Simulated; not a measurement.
# B₂ (triplet): correlated methods under varied settings at distance B1–B2 = 2.897 Å

Aim: run B₂ (triplet) at one geometry under a spread of methods and options, and see what each costs and gives.

The runs use an electronic-structure code, Gaussian basis; the settings change from run to run.

16 further runs of the same task are left out: 8 that didn't finish, 8 set aside as unsound or not needed.

## 1. The system

The geometry derives from a PBE0/def2-TZVP stationary point (not a proven minimum). One bond is set to the value named and the two fragments are kept rigid.

2 atoms, charge 0, spin multiplicity 3.

Atoms are counted from 1 here; the program's logs count them from 0.

No contacts short enough for the rule that draws bonds.

As a file:

```xyz
2
charge 0, multiplicity 3
B     0.0000    0.0000    0.0000
B     0.0000    0.0000    2.8970
```

## 2. HF/cc-pVDZ

File in.yaml:

```yaml
crystal:
  periodic: [false, false, false]
  atoms:
    - {symbol: B, position_ang: [0.000000, 0.000000, 0.000000]}
    - {symbol: B, position_ang: [0.000000, 0.000000, 2.897000]}
basis:
  gaussian: {orbitals: cc-pVDZ}
magnetization: {spin_polarized: false, initial_magnetization: 2}
hamiltonian: {xc: hf}
output: {forces: true, orbitals: {seedname: orbitals}}
```

The run is started by

```console
dft run in.yaml --threads 1 --pin off --events-out ev --progress --plain --max-ram 2393MiB
```

Standard output:

```text
Functional definition: HF
  name "HF"
  cite "Fock, Z. Phys. 61, 126 (1930) doi:10.1007/BF01340294"
  parent pbe
  exchange = exact_x
  correlation = 0
266 factors; integrals over basis functions are off by at most 1.5e-3 eV
mean field evaluation 1: about -1333.8488 eV, gradient 3.2e0 eV
mean field evaluation 2: about -1333.8490 eV, gradient 3.2e0 eV
mean field evaluation 4: about -1334.0201 eV, gradient 3.7e-1 eV
mean field evaluation 8: about -1334.0218 eV, gradient 1.1e-4 eV
mean field evaluation 16: about -1334.0218 eV, gradient 1.2e-5 eV
mean field evaluation 32: about -1334.8761 eV, gradient 8.0e-6 eV
mean field evaluation 64: about -1334.8625 eV, gradient 2.7e-2 eV
mean field evaluation 96: about -1334.8337 eV, gradient 1.2e-1 eV
mean field evaluation 128: about -1330.5102 eV, gradient 1.5e1 eV
mean field evaluation 160: about -1329.7551 eV, gradient 4.8e0 eV
mean field evaluation 192: about -1334.6418 eV, gradient 1.9e-5 eV
mean field evaluation 224: about -1327.6598 eV, gradient 6.8e0 eV
mean field -1334.87614941 eV, -49.0557936792 hartree, gradient 2.1e-8 eV, S^2 2.000000; 9 other end points of the search recorded, 0 dependent functions left out
the calculation of the forces begins
reference -1334.87614941 eV, -49.0557936792 hartree; 6, 4 occupied and 22, 24 virtual orbitals, 266 factors
Total energy: -1334.87614941 eV, -49.0557936792 hartree
Atom 0 at     0.000000     0.000000     0.000000 Å, force     0.000000     0.000000     0.146571 eV/Å
Atom 1 at     0.000000     0.000000     2.897000 Å, force    -0.000000    -0.000000    -0.146571 eV/Å
Dipole moment:     0.000000    -0.000000     0.202395 e Å
```

It took 0.42 s on 1 thread of Arm Neoverse V1, shared host.

## 3. BCCD on ROHF/cc-pVDZ

Edit in.yaml of step 2 so:

```diff
@@ -8,3 +8,2 @@
 magnetization: {spin_polarized: false, initial_magnetization: 2}
-hamiltonian: {xc: hf}
-output: {forces: true, orbitals: {seedname: orbitals}}
+correlation: {method: bccd, electrons: outside_noble_gas}
```

Launched as before.

Standard output, cut to the lines that bear on the results:

```text
Functional definition: HF
  name "HF"
  cite "Fock, Z. Phys. 61, 126 (1930) doi:10.1007/BF01340294"
  parent pbe
[...]
266 factors; integrals over basis functions are off by at most 1.5e-3 eV
[...]
mean field -1334.87614941 eV, -49.0557936792 hartree, gradient 2.0e-6 eV, S^2 2.000000; 25 other end points of the search recorded, 0 dependent functions left out
[...]
determinant -1334.87614941 eV, -49.0557936792 hartree, with singles and doubles -1338.42682158 eV, -49.1862784748 hartree
determinant -1334.77481761 eV, -49.0520698044 hartree, with singles and doubles -1338.23189206 eV, -49.1791149469 hartree
determinant -1334.64179608 eV, -49.0471813531 hartree, with singles and doubles -1338.08055535 eV, -49.1735534257 hartree
determinant -1334.02180712 eV, -49.0243971792 hartree, with singles and doubles -1338.36267386 eV, -49.1839210896 hartree
[...]
determinant -1334.77481761 eV, -49.0520698044 hartree, with singles and doubles -1338.23304420 eV, -49.1791572873 hartree
determinant -1334.64179608 eV, -49.0471813531 hartree, with singles and doubles -1338.07996405 eV, -49.1735316957 hartree
determinant -1334.02180712 eV, -49.0243971792 hartree, with singles and doubles -1338.34986657 eV, -49.1834504304 hartree
2 core orbitals not correlated: weight in the atoms' cores, before any rotation towards them, 1.000 or more for the frozen orbitals, at most 0.000 for the correlated occupied ones
reference -1334.02180712 eV, -49.0243971792 hartree; 4, 2 occupied and 22, 24 virtual orbitals, 266 factors
second order -2.94712373 eV of doubles, -0.05928278 eV of singles
cycle   1  -4.32701125 eV  change    1.0e-3 eV  update   6.6e-3
[...]
cycle  12  -4.31674242 eV  change   -8.3e-9 eV  update   8.9e-7
WARN: the results are in doubt because among natural orbitals full CI differs from the method by -0.181 eV
Total energy: -1338.33854955 eV, -49.1830345373 hartree
In doubt: among natural orbitals full CI differs from the method by -0.181 eV
```

Run time: 3 s. Hardware: 1 thread of Arm Neoverse V1, shared host.

From the report: correlation -4.3167 eV; largest double amplitude 0.29. The program marks this result as in doubt; its last lines say why.

## 4. MP2 on UHF/aug-cc-pVDZ

File in.yaml:

```yaml
crystal:
  periodic: [false, false, false]
  atoms:
    - {symbol: B, position_ang: [0.000000, 0.000000, 0.000000]}
    - {symbol: B, position_ang: [0.000000, 0.000000, 2.897000]}
basis:
  gaussian: {orbitals: aug-cc-pVDZ}
magnetization: {spin_polarized: true, initial_magnetization: 2}
hamiltonian: {pseudopotentials: {relativity: scalar}}
correlation: {method: mp2, electrons: outside_noble_gas}
```

The command is unchanged.

Standard output, cut to the lines that bear on the results:

```text
Functional definition: HF
  name "HF"
  cite "Fock, Z. Phys. 61, 126 (1930) doi:10.1007/BF01340294"
  parent pbe
[...]
460 factors; integrals over basis functions are off by at most 6.4e-4 eV
[...]
mean field -1335.45796457 eV, -49.0771749921 hartree, gradient 1.5e-6 eV, S^2 2.043576; 26 other end points of the search recorded, 0 dependent functions left out
2 core orbitals not correlated: weight in the atoms' cores, before any rotation towards them, 1.000 or more for the frozen orbitals, at most 0.000 for the correlated occupied ones
reference -1335.45796457 eV, -49.0771749921 hartree; 4, 2 occupied and 40, 42 virtual orbitals, 460 factors
second order -2.16037941 eV of doubles, -0.00000000 eV of singles
Total energy: -1337.61834398 eV, -49.1565674712 hartree
Relativity: scalar
```

Wall time 2.2 s (1 thread of Arm Neoverse V1, shared host).

From the report: ⟨S²⟩ of the determinant 2.044 (pure triplet: 2.00).

## 5. BCCD(T) on UHF/6-31++G**

File in.yaml:

```yaml
crystal:
  periodic: [false, false, false]
  atoms:
    - {symbol: B, position_ang: [0.000000, 0.000000, 0.000000]}
    - {symbol: B, position_ang: [0.000000, 0.000000, 2.897000]}
basis:
  gaussian: {orbitals: "6-31++G**"}
magnetization: {spin_polarized: true, initial_magnetization: 2}
correlation: {method: bccd_t, electrons: valence}
scf: {omitted_lower_state_checks: [cluster_reference]}
```

Launched as before.

Standard output, cut to the lines that bear on the results:

```text
Functional definition: HF
  name "HF"
  cite "Fock, Z. Phys. 61, 126 (1930) doi:10.1007/BF01340294"
  parent pbe
[...]
326 factors; integrals over basis functions are off by at most 6.0e-4 eV
[...]
mean field -1334.87951749 eV, -49.0559174538 hartree, gradient 1.2e-6 eV, S^2 2.038400; 24 other end points of the search recorded, 0 dependent functions left out
2 core orbitals not correlated: weight in the atoms' cores, before any rotation towards them, 1.000 or more for the frozen orbitals, at most 0.000 for the correlated occupied ones
reference -1334.87951749 eV, -49.0559174538 hartree; 4, 2 occupied and 32, 34 virtual orbitals, 326 factors
second order -2.10611544 eV of doubles, -0.00000000 eV of singles
cycle   1  -2.73832678 eV  change   -6.3e-1 eV  update   8.7e-2
[...]
cycle  21  -3.25003666 eV  change   -8.3e-7 eV  update   1.4e-6
perturbative correction -0.13695793 eV, -0.0050331110 hartree
WARN: the results are in doubt because among natural orbitals full CI differs from the method by -0.083 eV
Total energy: -1338.26651208 eV, -49.1803872092 hartree
In doubt: among natural orbitals full CI differs from the method by -0.083 eV
Checks for a lower state left out: cluster_reference
```

Run time: 2.2 s. Hardware: 1 thread of Arm Neoverse V1, shared host.

From the report: ⟨S²⟩ of the determinant 2.038 (pure triplet: 2.00); correlation -3.3870 eV; largest double amplitude 0.10. The program marks this result as in doubt; its last lines say why.

## 6. CASCI(2,8)/6-31G*

File in.yaml:

```yaml
crystal:
  periodic: [false, false, false]
  atoms:
    - {symbol: B, position_ang: [0.000000, 0.000000, 0.000000]}
    - {symbol: B, position_ang: [0.000000, 0.000000, 2.897000]}
basis:
  gaussian: {orbitals: "6-31G*"}
magnetization: {spin_polarized: false, initial_magnetization: 2}
correlation: {active_space: {window: {electrons: 2, orbitals: 8}, fixed_orbitals: true}}
```

The command is unchanged.

Standard output, cut to the lines that bear on the results:

```text
Functional definition: HF
  name "HF"
  cite "Fock, Z. Phys. 61, 126 (1930) doi:10.1007/BF01340294"
  parent pbe
[...]
278 factors; integrals over basis functions are off by at most 8.0e-4 eV
[...]
mean field -1334.52274623 eV, -49.0428063519 hartree, gradient 5.2e-7 eV, S^2 2.000000; 22 other end points of the search recorded, 0 dependent functions left out
reference -1334.52274623 eV, -49.0428063519 hartree; 6, 4 occupied and 24, 26 virtual orbitals, 278 factors
state -1334.63446459 eV, -49.0469119260 hartree
Total energy: -1334.63446459 eV, -49.0469119260 hartree
```

It took 0.64 s on 1 thread of Arm Neoverse V1, shared host.

From the report: 18 determinants; active occupations 0.92, 0.92, 0.08, 0.08, 0.00, 0.00, 0.00, 0.00.

## 7. NEVPT2(2,9)/cc-pVDZ

File in.yaml:

```yaml
crystal:
  periodic: [false, false, false]
  atoms:
    - {symbol: B, position_ang: [0.000000, 0.000000, 0.000000]}
    - {symbol: B, position_ang: [0.000000, 0.000000, 2.897000]}
basis:
  gaussian: {orbitals: cc-pVDZ}
magnetization: {spin_polarized: false, initial_magnetization: 2}
correlation: {method: sc_nevpt2, electrons: outside_noble_gas, active_space: {window: {electrons: 2, orbitals: 9}}}
scf: {lower_state_search: off}
```

Launched as before.

Standard output, cut to the lines that bear on the results:

```text
Functional definition: HF
  name "HF"
  cite "Fock, Z. Phys. 61, 126 (1930) doi:10.1007/BF01340294"
  parent pbe
[...]
266 factors; integrals over basis functions are off by at most 1.5e-3 eV
[...]
mean field -1334.87614941 eV, -49.0557936792 hartree, gradient 2.0e-6 eV, S^2 2.000000; 0 other end points of the search recorded, 0 dependent functions left out
reference -1334.87614941 eV, -49.0557936792 hartree; 6, 4 occupied and 22, 24 virtual orbitals, 266 factors
state -1335.20203485 eV, -49.0677697485 hartree
state -1335.20203485 eV, -49.0677697485 hartree; corrected -1337.43407510 eV, -49.1497957145 hartree
WARN: 1 active orbitals are nearly empty or full. The corrections depend on them more than the energy does, and are more stable in an active space without them
Total energy: -1337.43407510 eV, -49.1497957145 hartree
Checks for a lower state left out: stability, starts, cluster_reference, orbital_swaps, neighbouring_geometries, increment
```

Wall time 1.5 s (1 thread of Arm Neoverse V1, shared host).

From the report: 26 determinants; active occupations 0.83, 0.83, 0.17, 0.17, 0.00, 0.00, 0.00, 0.00, 0.00. The report marks this result as in doubt.

## 8. NEVPT2(2,4)/STO-3G

File in.yaml:

```yaml
crystal:
  periodic: [false, false, false]
  atoms:
    - {symbol: B, position_ang: [0.000000, 0.000000, 0.000000]}
    - {symbol: B, position_ang: [0.000000, 0.000000, 2.897000]}
basis:
  gaussian: {orbitals: STO-3G}
magnetization: {spin_polarized: false, initial_magnetization: 2}
hamiltonian: {pseudopotentials: {relativity: none}}
correlation: {method: sc_nevpt2, electrons: outside_noble_gas, active_space: {window: {electrons: 2, orbitals: 4}}}
```

Same command.

Standard output, cut to the lines that bear on the results:

```text
Functional definition: HF
  name "HF"
  cite "Fock, Z. Phys. 61, 126 (1930) doi:10.1007/BF01340294"
  parent pbe
[...]
120 factors; integrals over basis functions are off by at most 9.6e-5 eV
[...]
mean field -1314.37324960 eV, -48.3023260086 hartree, gradient 1.2e-6 eV, S^2 2.000000; 23 other end points of the search recorded, 0 dependent functions left out
reference -1314.25942764 eV, -48.2981431287 hartree; 6, 4 occupied and 4, 6 virtual orbitals, 120 factors
state -1314.51612629 eV, -48.3075766300 hartree
state -1314.51612629 eV, -48.3075766300 hartree; corrected -1315.39266121 eV, -48.3397886942 hartree
Total energy: -1315.39266121 eV, -48.3397886942 hartree
```

Run time: 0.82 s. Hardware: 1 thread of Arm Neoverse V1, shared host.

From the report: 4 determinants; active occupations 0.71, 0.71, 0.29, 0.29.

## 9. CCSDT(Q) on UHF/STO-3G

File in.yaml:

```yaml
crystal:
  periodic: [false, false, false]
  atoms:
    - {symbol: B, position_ang: [0.000000, 0.000000, 0.000000]}
    - {symbol: B, position_ang: [0.000000, 0.000000, 2.897000]}
basis:
  gaussian: {orbitals: STO-3G}
magnetization: {spin_polarized: true, initial_magnetization: 2}
correlation: {method: ccsdt_q, electrons: outside_noble_gas}
accuracy: high
scf: {lower_state_search: off}
output: {forces: true}
```

Same command.

Standard output, cut to the lines that bear on the results:

```text
Functional definition: HF
  name "HF"
  cite "Fock, Z. Phys. 61, 126 (1930) doi:10.1007/BF01340294"
  parent pbe
[...]
149 factors; integrals over basis functions are off by at most 6.4e-9 eV
[...]
mean field -1314.39832562 eV, -48.3032475354 hartree, gradient 4.9e-9 eV, S^2 2.032978; 0 other end points of the search recorded, 0 dependent functions left out
2 core orbitals not correlated: weight in the atoms' cores, before any rotation towards them, 1.000 or more for the frozen orbitals, at most 0.000 for the correlated occupied ones
reference -1314.39832562 eV, -48.3032475354 hartree; 4, 2 occupied and 4, 6 virtual orbitals, 149 factors
second order -0.99522021 eV of doubles, -0.00000000 eV of singles
cycle   1  -1.53836106 eV  change   -5.4e-1 eV  update   9.1e-2
[...]
cycle  62  -2.29741035 eV  change   5.0e-11 eV  update  8.0e-11
perturbative correction -0.01105190 eV, -0.0004061500 hartree
WARN: these amplitudes may be one of several solutions (largest doubles amplitude 0.77, level shift 0.00 eV)
[...]
Total energy: -1316.70678788 eV, -48.3880819586 hartree
Atom 0 at     0.000000     0.000000     0.000000 Å, force     0.000000     0.000000     0.808678 eV/Å
Atom 1 at     0.000000     0.000000     2.897000 Å, force    -0.000000    -0.000000    -0.808678 eV/Å
Dipole moment:     0.000000     0.000000     0.003256 e Å
Checks for a lower state left out: starts, cluster_reference, orbital_swaps, neighbouring_geometries, increment
```

It took 2.6 s on 1 thread of Arm Neoverse V1, shared host.

From the report: ⟨S²⟩ of the determinant 2.033 (pure triplet: 2.00); correlation -2.3085 eV; T1 0.103; largest double amplitude 0.77. The report flags that the cluster equations may have other roots.

## 10. CCSDT(Q)/B on ROHF/cc-pVDZ

File in.yaml:

```yaml
crystal:
  periodic: [false, false, false]
  atoms:
    - {symbol: B, position_ang: [0.000000, 0.000000, 0.000000]}
    - {symbol: B, position_ang: [0.000000, 0.000000, 2.897000]}
basis:
  gaussian: {orbitals: cc-pVDZ}
magnetization: {spin_polarized: false, initial_magnetization: 2}
correlation: {method: ccsdt_q_b, electrons: outside_noble_gas}
scf: {omitted_lower_state_checks: [cluster_reference]}
```

Same command.

Standard output, cut to the lines that bear on the results:

```text
Functional definition: HF
  name "HF"
  cite "Fock, Z. Phys. 61, 126 (1930) doi:10.1007/BF01340294"
  parent pbe
[...]
490 factors; integrals over basis functions are off by at most 6.5e-8 eV
[...]
mean field -1334.87615629 eV, -49.0557939322 hartree, gradient 1.2e-6 eV, S^2 2.000000; 23 other end points of the search recorded, 0 dependent functions left out
2 core orbitals not correlated: weight in the atoms' cores, before any rotation towards them, 1.000 or more for the frozen orbitals, at most 0.000 for the correlated occupied ones
reference -1334.87615629 eV, -49.0557939322 hartree; 4, 2 occupied and 22, 24 virtual orbitals, 490 factors
second order -2.18647814 eV of doubles, -0.11343230 eV of singles
cycle   1  -3.02074316 eV  change   -7.2e-1 eV  update   9.3e-2
[...]
cycle  28  -3.84958965 eV  change    3.3e-7 eV  update   3.6e-7
perturbative correction -0.03233047 eV, -0.0011881229 hartree
WARN: these amplitudes may be one of several solutions (largest doubles amplitude 0.52, level shift 0.00 eV)
Total energy: -1338.75807642 eV, -49.1984518655 hartree
Checks for a lower state left out: cluster_reference
```

Wall time 4.2 s (1 thread of Arm Neoverse V1, shared host).

From the report: correlation -3.8819 eV; T1 0.141; largest double amplitude 0.52. The report flags that the cluster equations may have other roots.

## 11. The runs in one table

Where basis and cores are those of an earlier FCI/cc-pVDZ run (-1338.7569 eV), and the state is the same kind, the miss against it is given. † marks a result that the program doubts.

| level | correlated | functions | energy (eV) | from FCI (meV) | time |
| --- | --- | --- | --- | --- | --- |
| HF/cc-pVDZ |  | 28 | -1334.8761 | 3880.7 | 0.42 s |
| BCCD on ROHF/cc-pVDZ † | outside noble gas | 28 | -1338.3385 | 418.3 | 3 s |
| MP2 on UHF/aug-cc-pVDZ (relativity set) | outside noble gas | 46 | -1337.6183 |  | 2.2 s |
| BCCD(T) on UHF/6-31++G** † | valence | 38 | -1338.2665 |  | 2.2 s |
| CASCI(2,8)/6-31G* |  | 30 | -1334.6345 |  | 0.64 s |
| NEVPT2(2,9)/cc-pVDZ † | outside noble gas | 28 | -1337.4341 | 1322.8 | 1.5 s |
| NEVPT2(2,4)/STO-3G | outside noble gas | 10 | -1315.3927 |  | 0.82 s |
| CCSDT(Q) on UHF/STO-3G † | outside noble gas | 10 | -1316.7068 |  | 2.6 s |
| CCSDT(Q)/B on ROHF/cc-pVDZ † | outside noble gas | 28 | -1338.7581 | -1.2 | 4.2 s |

## 12. Summary of results

```
quantity                                value
    runs                                    9
quickest                   HF/cc-pVDZ, 0.42 s
 slowest  CCSDT(Q)/B on ROHF/cc-pVDZ †, 4.2 s
```

**Reading.** Total energies in different bases, with other cores or another treatment of relativity can't be set against each other. CCSDT(Q)/B on ROHF/cc-pVDZ † took 10 times as long as HF/cc-pVDZ; the jobs differ in more than the method. Among the correlated runs with a miss given, it spans -1 to +1323 meV. Hartree-Fock, CASSCF and CASCI lack dynamic correlation by design.
